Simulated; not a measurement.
Question: MgS (rock salt, space group No. 225) is relaxed with DFT-PBEsol with PAW potentials. What lattice parameters of the conventional cell result?

Answer: a = 5.182 Å.

Question: Is it a metal or does it have a gap at this level?

Answer: A gap of 2.73 eV, indirect.

Measured, for comparison: a (Å) 5.188 [static lattice; 0 K; as given in Tamar Goldzak, Xiao Wang, Hong-Zhou Ye et al., The Journal of Chemical Physics (2022), arXiv:2208.04865] against 5.182. The calculation is for a static lattice.

Space group Fm-3m (rock salt). The PBEsol relaxation kept the symmetry of its start; phonons on a q-mesh show no instability.

Potentials: the earlier of the program's two PAW sets. The files were generated under PBE; for other functionals the program regenerates the frozen cores, and for LDA and PBEsol the local potential too.
